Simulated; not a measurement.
# SO+ (quartet): the correlation ladder at distance O1–S2 = 3.589 Å, 6-31G, part 2 of 4

Gaussian basis; 6-31G, core rule «outside noble gas», up to 6 orbitals frozen. Earlier steps stand in the parts before.

### Step 7. CCSDT(Q) on UHF

Input file in.yaml:

```yaml
crystal:
  periodic: [false, false, false]
  atoms:
    - {symbol: O, position_ang: [0.000000, 0.000000, 0.000000]}
    - {symbol: S, position_ang: [0.000000, 0.000000, 3.589000]}
basis:
  gaussian: {orbitals: 6-31G}
total_charge: 1
magnetization: {spin_polarized: true, initial_magnetization: 3}
correlation: {method: ccsdt_q, electrons: outside_noble_gas}
```

Launch:

```sh
dft run in.yaml --threads 1 --pin off --events-out ev --progress --plain --max-ram 2393MiB
```

The program printed:

```text
Functional definition: HF
  name "HF"
  cite "Fock, Z. Phys. 61, 126 (1930) doi:10.1007/BF01340294"
  parent pbe
  exchange = exact_x
  correlation = 0
363 factors; integrals over basis functions are off by at most 2.9e-8 eV
mean field evaluation 1: about -12818.8866 eV, gradient 3.8e1 eV
mean field evaluation 2: about -12818.9035 eV, gradient 3.8e1 eV
mean field evaluation 4: about -12824.4838 eV, gradient 4.1e1 eV
mean field evaluation 8: about -12836.0094 eV, gradient 9.0e-1 eV
mean field evaluation 16: about -12840.3614 eV, gradient 2.5e-1 eV
mean field evaluation 32: about -12840.4259 eV, gradient 2.9e-1 eV
mean field evaluation 64: about -12840.3828 eV, gradient 1.8e-1 eV
mean field evaluation 96: about -12840.0892 eV, gradient 1.1e-2 eV
mean field evaluation 128: about -12835.9984 eV, gradient 6.0e-2 eV
mean field evaluation 160: about -12840.4870 eV, gradient 1.0e-1 eV
mean field evaluation 192: about -12840.3623 eV, gradient 2.7e-6 eV
mean field evaluation 224: about -12840.0892 eV, gradient 1.3e-2 eV
mean field evaluation 256: about -12840.4807 eV, gradient 3.4e-1 eV
mean field evaluation 288: about -12839.9328 eV, gradient 7.2e-1 eV
mean field evaluation 320: about -12840.3623 eV, gradient 1.4e-4 eV
mean field evaluation 352: about -12840.3730 eV, gradient 1.0e-1 eV
mean field evaluation 384: about -12840.3623 eV, gradient 7.1e-5 eV
mean field evaluation 416: about -12840.3731 eV, gradient 3.0e-4 eV
mean field evaluation 448: about -12839.8891 eV, gradient 2.2e0 eV
mean field evaluation 480: about -12840.4876 eV, gradient 6.4e-4 eV
mean field evaluation 512: about -12840.0716 eV, gradient 1.0e-3 eV
mean field evaluation 544: about -12840.0824 eV, gradient 1.2e-1 eV
mean field evaluation 576: about -12838.4734 eV, gradient 2.2e0 eV
mean field evaluation 608: about -12838.1378 eV, gradient 5.1e0 eV
mean field evaluation 640: about -12838.5551 eV, gradient 1.4e0 eV
mean field evaluation 672: about -12838.3888 eV, gradient 1.2e-3 eV
mean field evaluation 704: about -12838.3762 eV, gradient 3.9e-3 eV
mean field evaluation 736: about -12838.5272 eV, gradient 3.5e-2 eV
mean field evaluation 768: about -12838.2738 eV, gradient 5.1e-3 eV
mean field evaluation 800: about -12838.2712 eV, gradient 6.7e-1 eV
mean field evaluation 832: about -12840.4876 eV, gradient 3.9e-3 eV
mean field evaluation 864: about -12840.3731 eV, gradient 2.1e-3 eV
mean field evaluation 896: about -12840.0294 eV, gradient 2.8e0 eV
mean field evaluation 928: about -12839.9447 eV, gradient 9.9e-3 eV
mean field evaluation 960: about -12838.5824 eV, gradient 5.6e-1 eV
mean field evaluation 992: about -12838.5234 eV, gradient 5.8e-1 eV
mean field evaluation 1024: about -12838.3835 eV, gradient 5.5e-2 eV
mean field evaluation 1056: about -12840.4374 eV, gradient 2.2e0 eV
mean field evaluation 1088: about -12840.0892 eV, gradient 9.1e-2 eV
mean field evaluation 1120: about -12840.3623 eV, gradient 3.2e-3 eV
mean field evaluation 1152: about -12839.9366 eV, gradient 3.1e-1 eV
mean field evaluation 1184: about -12839.9447 eV, gradient 3.4e-3 eV
mean field evaluation 1216: about -12839.9443 eV, gradient 1.6e-1 eV
mean field evaluation 1248: about -12839.9507 eV, gradient 8.5e-3 eV
mean field evaluation 1280: about -12839.9545 eV, gradient 9.6e-5 eV
mean field evaluation 1312: about -12838.0966 eV, gradient 5.5e0 eV
mean field evaluation 1344: about -12838.3716 eV, gradient 3.8e-1 eV
mean field evaluation 1376: about -12838.2742 eV, gradient 1.1e-1 eV
mean field evaluation 1408: about -12838.3860 eV, gradient 1.4e-2 eV
mean field evaluation 1440: about -12838.3869 eV, gradient 8.9e-3 eV
mean field evaluation 1472: about -12838.3828 eV, gradient 6.5e-4 eV
mean field evaluation 1504: about -12838.3855 eV, gradient 3.6e-2 eV
mean field evaluation 1536: about -12838.5270 eV, gradient 3.9e-2 eV
mean field evaluation 1568: about -12838.3797 eV, gradient 2.6e-2 eV
mean field evaluation 1600: about -12838.0556 eV, gradient 1.1e-3 eV
mean field evaluation 1632: about -12840.3623 eV, gradient 5.2e-4 eV
mean field evaluation 1664: about -12839.9373 eV, gradient 3.6e-1 eV
mean field evaluation 1696: about -12840.3623 eV, gradient 3.9e-4 eV
mean field evaluation 1728: about -12839.7441 eV, gradient 5.9e0 eV
mean field evaluation 1760: about -12839.9385 eV, gradient 9.1e-2 eV
mean field evaluation 1792: about -12838.5819 eV, gradient 5.5e-2 eV
mean field evaluation 1824: about -12838.3855 eV, gradient 1.2e-6 eV
mean field evaluation 1856: about -12838.3855 eV, gradient 1.2e-6 eV
mean field -12840.48764197 eV, -471.8792172472 hartree, gradient 2.8e-6 eV, S^2 4.750784; 44 other end points of the search recorded, 0 dependent functions left out
determinant -12840.48764197 eV, -471.8792172472 hartree, with singles and doubles -12843.02433406 eV, -471.9724389620 hartree
determinant -12840.37305252 eV, -471.8750061625 hartree, with singles and doubles -12843.00437981 eV, -471.9717056568 hartree
determinant -12840.36230080 eV, -471.8746110443 hartree, with singles and doubles -12843.08681888 eV, -471.9747352371 hartree
determinant -12840.08927383 eV, -471.8645774883 hartree, with singles and doubles -12841.86243084 eV, -471.9297398065 hartree
determinant -12840.07162805 eV, -471.8639290177 hartree, with singles and doubles -12841.16877919 eV, -471.9042485784 hartree
determinant -12840.07161728 eV, -471.8639286219 hartree, with singles and doubles -12841.05944601 eV, -471.9002306580 hartree
determinant -12839.95446340 eV, -471.8596232963 hartree, with singles and doubles -12840.89607933 eV, -471.8942270433 hartree
determinant -12839.94473783 eV, -471.8592658881 hartree, with singles and doubles -12840.75453872 eV, -471.8890255221 hartree
determinant -12839.94408451 eV, -471.8592418789 hartree, with singles and doubles -12841.10620317 eV, -471.9019489519 hartree
determinant -12838.58200076 eV, -471.8091862244 hartree, with singles and doubles -12841.02912211 eV, -471.8991162753 hartree
determinant -12838.52730078 eV, -471.8071760373 hartree, with singles and doubles -12840.95675149 eV, -471.8964567043 hartree
determinant -12838.46276190 eV, -471.8048042772 hartree, with singles and doubles -12840.88865940 eV, -471.8939543660 hartree
determinant -12838.39005283 eV, -471.8021322683 hartree, with singles and doubles -12840.79553409 eV, -471.8905320740 hartree
determinant -12838.38883155 eV, -471.8020873869 hartree, with singles and doubles -12840.80482052 eV, -471.8908733440 hartree
determinant -12838.38596995 eV, -471.8019822252 hartree, with singles and doubles -12840.79303662 eV, -471.8904402937 hartree
determinant -12838.38596619 eV, -471.8019820868 hartree, with singles and doubles -12840.79323050 eV, -471.8904474188 hartree
determinant -12838.38550411 eV, -471.8019651059 hartree, with singles and doubles -12840.85307957 eV, -471.8926468314 hartree
determinant -12838.38354402 eV, -471.8018930737 hartree, with singles and doubles -12840.84362397 eV, -471.8922993444 hartree
determinant -12838.38277741 eV, -471.8018649014 hartree, with singles and doubles -12840.84346860 eV, -471.8922936347 hartree
determinant -12838.37617045 eV, -471.8016221001 hartree, with singles and doubles -12840.90597181 eV, -471.8945905853 hartree
determinant -12838.27378873 eV, -471.7978596413 hartree, with singles and doubles -12841.02025023 eV, -471.8987902398 hartree
determinant -12838.05560445 eV, -471.7898415169 hartree, with singles and doubles -12840.89177832 eV, -471.8940689843 hartree
determinant -12836.00497844 eV, -471.7144824010 hartree, with singles and doubles -12837.98632702 eV, -471.7872956181 hartree
determinant -12840.48764197 eV, -471.8792172472 hartree, with singles and doubles -12843.23565604 eV, -471.9802049016 hartree
determinant -12840.37305252 eV, -471.8750061625 hartree, with singles and doubles -12843.09166621 eV, -471.9749133730 hartree
determinant -12840.36230080 eV, -471.8746110443 hartree, with singles and doubles -12843.08619878 eV, -471.9747124485 hartree
determinant -12836.00497844 eV, -471.7144824010 hartree, with singles and doubles -12843.16423647 eV, -471.9775802811 hartree
6 core orbitals not correlated: weight in the atoms' cores, before any rotation towards them, 1.000 or more for the frozen orbitals, at most 0.000 for the correlated occupied ones
reference -12840.48764197 eV, -471.8792172472 hartree; 7, 4 occupied and 9, 12 virtual orbitals, 363 factors
second order -1.65718298 eV of doubles, -0.00000000 eV of singles
cycle   1  -1.90610608 eV  change   -2.5e-1 eV  update   4.1e-2
cycle   2  -2.02908129 eV  change   -1.2e-1 eV  update   2.8e-2
cycle   3  -2.07349799 eV  change   -4.4e-2 eV  update   2.6e-2
cycle   4  -2.12979360 eV  change   -5.6e-2 eV  update   2.6e-2
cycle   5  -2.26126235 eV  change   -1.3e-1 eV  update   2.6e-2
cycle   6  -2.85241218 eV  change   -5.9e-1 eV  update   2.5e-2
cycle   7  -3.10550198 eV  change   -2.5e-1 eV  update   1.4e-2
cycle   8  -2.97659881 eV  change    1.3e-1 eV  update   7.9e-3
cycle   9  -3.10826592 eV  change   -1.3e-1 eV  update   6.1e-3
cycle  10  -3.01731206 eV  change    9.1e-2 eV  update   3.0e-3
cycle  11  -3.07225837 eV  change   -5.5e-2 eV  update   5.1e-3
cycle  12  -3.10328482 eV  change   -3.1e-2 eV  update   2.9e-3
cycle  13  -3.07790261 eV  change    2.5e-2 eV  update   4.2e-3
cycle  14  -3.08340883 eV  change   -5.5e-3 eV  update   2.4e-3
cycle  15  -3.09163897 eV  change   -8.2e-3 eV  update   1.1e-3
cycle  16  -3.09145724 eV  change    1.8e-4 eV  update   4.7e-4
cycle  17  -3.09138950 eV  change    6.8e-5 eV  update   3.6e-4
cycle  18  -3.09144497 eV  change   -5.5e-5 eV  update   3.3e-4
cycle  19  -3.09145287 eV  change   -7.9e-6 eV  update   2.8e-4
cycle  20  -3.09146109 eV  change   -8.2e-6 eV  update   2.8e-4
cycle  21  -3.09145651 eV  change    4.6e-6 eV  update   2.8e-4
cycle  22  -3.09149339 eV  change   -3.7e-5 eV  update   2.9e-4
cycle  23  -3.09147716 eV  change    1.6e-5 eV  update   4.5e-4
cycle  24  -3.09136627 eV  change    1.1e-4 eV  update   6.2e-4
cycle  25  -3.09118345 eV  change    1.8e-4 eV  update   6.4e-4
cycle  26  -3.09087179 eV  change    3.1e-4 eV  update   4.7e-4
cycle  27  -3.09052796 eV  change    3.4e-4 eV  update   3.8e-4
cycle  28  -3.09000329 eV  change    5.2e-4 eV  update   3.3e-4
cycle  29  -3.08959032 eV  change    4.1e-4 eV  update   4.1e-4
cycle  30  -3.08931895 eV  change    2.7e-4 eV  update   1.2e-3
cycle   1  -3.08920517 eV  update   1.8e-3
cycle   2  -3.08923781 eV  change   -3.3e-5 eV  update   2.1e-3
cycle   3  -3.08935350 eV  change   -1.2e-4 eV  update   1.5e-4
cycle   4  -3.08973455 eV  change   -3.8e-4 eV  update   7.7e-4
cycle   5  -3.09003364 eV  change   -3.0e-4 eV  update   1.3e-4
cycle   6  -3.09017719 eV  change   -1.4e-4 eV  update   5.4e-4
cycle   7  -3.09021799 eV  change   -4.1e-5 eV  update   3.6e-4
cycle   8  -3.09028659 eV  change   -6.9e-5 eV  update   1.5e-4
cycle   9  -3.09031337 eV  change   -2.7e-5 eV  update   1.5e-4
cycle  10  -3.09031445 eV  change   -1.1e-6 eV  update   2.0e-4
cycle  11  -3.09032098 eV  change   -6.5e-6 eV  update   1.1e-4
cycle  12  -3.09031948 eV  change    1.5e-6 eV  update   1.1e-4
cycle  13  -3.09030903 eV  change    1.0e-5 eV  update   1.3e-4
cycle  14  -3.09028460 eV  change    2.4e-5 eV  update   1.0e-4
cycle  15  -3.09024024 eV  change    4.4e-5 eV  update   1.2e-4
cycle  16  -3.09019591 eV  change    4.4e-5 eV  update   1.2e-4
cycle  17  -3.09016353 eV  change    3.2e-5 eV  update   1.3e-4
cycle  18  -3.09005934 eV  change    1.0e-4 eV  update   1.8e-4
cycle  19  -3.08996403 eV  change    9.5e-5 eV  update   1.3e-4
cycle  20  -3.08992811 eV  change    3.6e-5 eV  update   9.3e-4
cycle  21  -3.08979159 eV  change    1.4e-4 eV  update   1.8e-3
cycle  22  -3.08981846 eV  change   -2.7e-5 eV  update   1.1e-3
cycle  23  -3.08979867 eV  change    2.0e-5 eV  update   2.0e-4
cycle  24  -3.08983368 eV  change   -3.5e-5 eV  update   6.4e-4
cycle  25  -3.08983447 eV  change   -7.9e-7 eV  update   3.5e-4
cycle  26  -3.08984900 eV  change   -1.5e-5 eV  update   2.5e-4
cycle  27  -3.08986419 eV  change   -1.5e-5 eV  update   1.1e-4
cycle  28  -3.08987176 eV  change   -7.6e-6 eV  update   2.4e-4
cycle  29  -3.08989906 eV  change   -2.7e-5 eV  update   1.6e-4
cycle  30  -3.08992098 eV  change   -2.2e-5 eV  update   3.4e-4
cycle  31  -3.08995248 eV  change   -3.2e-5 eV  update   5.1e-4
cycle  32  -3.08997971 eV  change   -2.7e-5 eV  update   1.2e-4
cycle  33  -3.08999297 eV  change   -1.3e-5 eV  update   2.0e-5
cycle  34  -3.09000035 eV  change   -7.4e-6 eV  update   1.2e-4
cycle  35  -3.09000797 eV  change   -7.6e-6 eV  update   1.1e-4
cycle  36  -3.09001363 eV  change   -5.7e-6 eV  update   6.1e-5
cycle  37  -3.09001916 eV  change   -5.5e-6 eV  update   3.9e-5
cycle  38  -3.09002377 eV  change   -4.6e-6 eV  update   1.2e-5
cycle  39  -3.09003231 eV  change   -8.5e-6 eV  update   3.9e-5
cycle  40  -3.09003959 eV  change   -7.3e-6 eV  update   3.9e-5
cycle  41  -3.09004700 eV  change   -7.4e-6 eV  update   3.8e-5
cycle  42  -3.09005830 eV  change   -1.1e-5 eV  update   1.4e-5
cycle  43  -3.09006789 eV  change   -9.6e-6 eV  update   2.1e-5
cycle  44  -3.09007262 eV  change   -4.7e-6 eV  update   6.2e-5
cycle  45  -3.09007710 eV  change   -4.5e-6 eV  update   4.4e-5
cycle  46  -3.09007916 eV  change   -2.1e-6 eV  update   2.8e-5
cycle  47  -3.09008251 eV  change   -3.4e-6 eV  update   3.6e-6
cycle  48  -3.09008675 eV  change   -4.2e-6 eV  update   1.4e-5
cycle  49  -3.09009080 eV  change   -4.0e-6 eV  update   7.3e-6
cycle  50  -3.09009383 eV  change   -3.0e-6 eV  update   1.2e-5
cycle  51  -3.09009770 eV  change   -3.9e-6 eV  update   3.0e-5
cycle  52  -3.09010174 eV  change   -4.0e-6 eV  update   4.1e-5
cycle  53  -3.09010410 eV  change   -2.4e-6 eV  update   1.5e-5
cycle  54  -3.09010484 eV  change   -7.4e-7 eV  update   3.5e-5
cycle  55  -3.09010416 eV  change    6.7e-7 eV  update   2.8e-5
cycle  56  -3.09010292 eV  change    1.2e-6 eV  update   1.3e-5
cycle  57  -3.09010014 eV  change    2.8e-6 eV  update   7.9e-6
cycle  58  -3.09009797 eV  change    2.2e-6 eV  update   3.4e-6
cycle  59  -3.09009593 eV  change    2.0e-6 eV  update   5.9e-6
cycle  60  -3.09009445 eV  change    1.5e-6 eV  update   3.0e-6
cycle  61  -3.09009330 eV  change    1.2e-6 eV  update   9.8e-6
cycle  62  -3.09009254 eV  change    7.6e-7 eV  update   1.1e-5
cycle  63  -3.09009182 eV  change    7.2e-7 eV  update   2.4e-6
cycle  64  -3.09009130 eV  change    5.1e-7 eV  update   4.1e-6
cycle  65  -3.09009007 eV  change    1.2e-6 eV  update   3.0e-6
cycle  66  -3.09008908 eV  change    9.9e-7 eV  update   2.5e-6
cycle  67  -3.09008787 eV  change    1.2e-6 eV  update   1.1e-6
cycle  68  -3.09008711 eV  change    7.6e-7 eV  update   1.2e-6
cycle  69  -3.09008624 eV  change    8.7e-7 eV  update   1.0e-6
cycle  70  -3.09008549 eV  change    7.5e-7 eV  update   1.8e-6
cycle  71  -3.09008498 eV  change    5.1e-7 eV  update   4.7e-6
cycle  72  -3.09008472 eV  change    2.6e-7 eV  update   2.7e-6
cycle  73  -3.09008455 eV  change    1.8e-7 eV  update   3.9e-7
cycle  74  -3.09008441 eV  change    1.3e-7 eV  update   8.2e-7
perturbative correction -0.00114018 eV, -0.0000419010 hartree
WARN: these amplitudes may be one of several solutions (largest doubles amplitude 0.96, level shift 0.00 eV)
Total energy: -12843.57886657 eV, -471.9928176558 hartree
```

Run time: 15 s. Hardware: 1 thread of Arm Neoverse V1, shared host.

From the report: ⟨S²⟩ of the determinant 4.751 (pure quartet: 3.75); correlation -3.0912 eV; T1 0.009; largest double amplitude 0.96. The determinant of CCSDT(Q) (⟨S²⟩ 4.75) is far from a pure spin state, so its energy mixes those of several spin states; high orders of coupled cluster remove much of that, low ones don't. The report flags that the cluster equations may have other roots.

[end of part 2 of 4]
